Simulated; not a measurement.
**Cd, first-principles data**

Cd:
```
Cd
1.0
    2.96860     0.00000     0.00000
   -1.48430     2.57088     0.00000
    0.00000     0.00000     5.46849
Cd
2
Direct
  0.33333   0.66667   0.75000
  0.66667   0.33333   0.25000
```

Space group P6_3/mmc (No. 194), hcp (Mg type); conventional cell a = b = 2.9686 Å, c = 5.4685 Å, α = β = 90.00°, γ = 120.00°.

Method: plane-wave PAW PBEsol. The cell and atoms are relaxed at this level. Other levels are named where they apply.

**Cell and energy**

```
Property              Value
---------------  ----------
Volume per atom    20.87 Å³
Density          8.95 g/cm³
```

**Electronic structure**

```
Property                                                                     Value
------------------------------------  --------------------------------------------
Electronic character                                             metallic (no gap)
Density of states at the Fermi level  0.22 states/eV per atom (mean over ±0.08 eV)
```

Measured values beside these (the calculation is for a static lattice, so differences also hold thermal and zero-point effects unless the basis says static lattice):

| quantity | measured | PBEsol | basis and source |
|---|---|---|---|
| V (Å³/atom) | 21.01 | 20.87 | static lattice; 0 K; as given in K. Lejaeghere, V. Van Speybroeck, G. Van Oost et al., Critical reviews in solid state and materials sciences (2013), arXiv:1204.2733 |

Symmetry was held in the PBEsol relaxation. Axis ratios of metals converge slowly with the k-mesh, so a and c are less sure than the volume. Spin–orbit coupling is left out wherever it is not named.

Potentials: the earlier of the program's two PAW sets. The files were generated under PBE; for other functionals the program regenerates the frozen cores, and for LDA and PBEsol the local potential too.
